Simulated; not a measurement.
Lattice thermal conductivity (direction average) of KBr (rock salt, Fm-3m) from the phonon Boltzmann equation with three-phonon and isotope scattering, DFT at the PBEsol level; third-order constants from a 54-atom supercell out to 6.9 Å, harmonic mesh 6×6×6, k mesh 6×6×6, scattering mesh 13×13×13.

```tsv
T (K)	κ (W/m/K)
200	4.51
250	3.62
300	3.03
400	2.30
500	1.86
600	1.57
800	?
```

Task: Fit a power law y = A x^b to κ (y) against T (x) over the rows shown, predict the withheld row, and say how far to trust it.

Result: With u = ln x and v = ln y, the means are 5.854 and 0.9676, Σ(u−ū)(v−v̄) = -0.8506 and Σ(u−ū)² = 0.8856, so the slope is -0.960 and the intercept 6.591. The largest residual of the fit is 0.020. At x = 800 it predicts 1.19; the computed value is 1.21, so the extrapolation misses by -0.02 (-2.0 %). The form of the fit is imposed, not derived, and one withheld row is a single test of it.

Computed at 300 K against measurement: lattice thermal conductivity 3.0 computed, 3.4 measured W/(m K) (-11 %; Cormac Toher, Corey Oses, Jose J. Plata et al., Physical Review Materials (2017), arXiv:1611.05714).  

Four-phonon, boundary and defect scattering are left out; adding them would lower the computed value.

The crystal is held in this phase throughout; melting and phase transitions are not modelled.
